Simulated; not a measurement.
According to plane-wave PAW PBEsol, LiTaO3 in the trigonal phase (R3c; Li on 6a, Ta on 6a, O on 18b) relaxes to a = 5.139 Å, c = 13.766 Å. Ta has 6 nearest neighbours from 1.92 Å (octahedral). Its formation energy from the elements is -2.73 eV/atom, with no fitted shifts.

It is gapped at this level: 3.79 eV (indirect). The screened hybrid HSE06 puts the gap at 5.37 eV. Gap from PBEsol with spin–orbit coupling: 3.67 eV.

An equation-of-state fit gives a bulk modulus of 122 GPa. The relaxed-ion elastic constants in GPa are C11 = 231, C12 = 50.2, C13 = 82.8, C14 = -10.2, C33 = 273, C44 = 94.0. The elastic constants imply a Debye temperature near 521 K. Perturbation theory gives ε∞ = 5.06 (xx = yy), 5.18 (zz). Born charges are Li +1.12, Ta +7.31, O -2.81 e.

Measured, for comparison: gap (eV) 3.93 [experimental column, as cited; temperature not stated; as given in arXiv:1204.4024] against 3.79 (3.67 with spin–orbit coupling); HSE06 5.37; ΔH_f (eV/atom) -2.94 [room temperature; 298 K; as given in Amanda Wang, Ryan Kingsbury, Matthew McDermott et al., Scientific Reports (2021), doi:10.1038/s41598-021-94550-5] against -2.73. The calculation is for a static lattice.

Symmetry was held in the PBEsol relaxation. The run is not spin-polarised. The references are the lowest solids computed at this level, not always the standard phases (solids in place of the gases). Scalar-relativistic: spin–orbit coupling is off unless named, which matters more the heavier the elements.

Potentials: the earlier of the program's two PAW sets. The files were generated under PBE; for other functionals the program regenerates the frozen cores, and for LDA and PBEsol the local potential too.
